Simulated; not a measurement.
We consider ZrS₃ (P2₁/m, No. 11; cell taken from a computed entry), described by r²SCAN (PAW).

Settings: plane-wave cutoff 560 eV, 8×10×4 k mesh (along the axes of the cell as run), Fermi–Dirac smearing 0.01 eV, scalar-relativistic PAW data made under PBE.

Cell (relaxed with PBEsol):

```cif
data_S6Zr2
_chemical_formula_sum 'Zr2 S6'
_space_group_name_H-M_alt 'P21/m'
_space_group_IT_number 11
_space_group_name_Hall '-P 2yb'
_cell_length_a 5.07967
_cell_length_b 3.60119
_cell_length_c 9.09031
_cell_angle_alpha 90.000
_cell_angle_beta 97.094
_cell_angle_gamma 90.000
loop_
_atom_site_label
_atom_site_type_symbol
_atom_site_symmetry_multiplicity
_atom_site_Wyckoff_symbol
_atom_site_fract_x
_atom_site_fract_y
_atom_site_fract_z
_atom_site_occupancy
Zr1 Zr 2 e 0.71632 0.25000 0.34752 1
S1 S 2 e 0.11740 0.25000 0.82479 1
S2 S 2 e 0.23791 0.25000 0.44545 1
S3 S 2 e 0.47328 0.75000 0.17538 1
```

Task: Predict the band gap, smallest direct gap on the k points sampled and direct gap at Γ.

Result: 
- band gap = 1.37 eV
- smallest direct gap on the k points sampled = 1.52 eV
- direct gap at Γ = 1.59 eV

Measured, for comparison: band gap 1.91 eV (temperature not stated, the source names no phase, no zero-point or thermal correction, measured, cited, our sources range from 1.91 to 2.00; as tabulated in Island et al. (2017), arXiv:1702.01865).

Note: cell and atoms aren't relaxed at this level (largest force component 0.20 eV/Å, pressure 3.0 GPa); this cell isn't known to be the ambient phase, and symmetry holds it in the calculation; the cell has widely spaced layers and the level no dispersion term, so their spacing and the moduli can rest on weak binding.

Spin–orbit coupling is not included.

Computed values are for the static lattice.

The result took very roughly 2.2 core-minutes.

The program is a code for electronic structure.
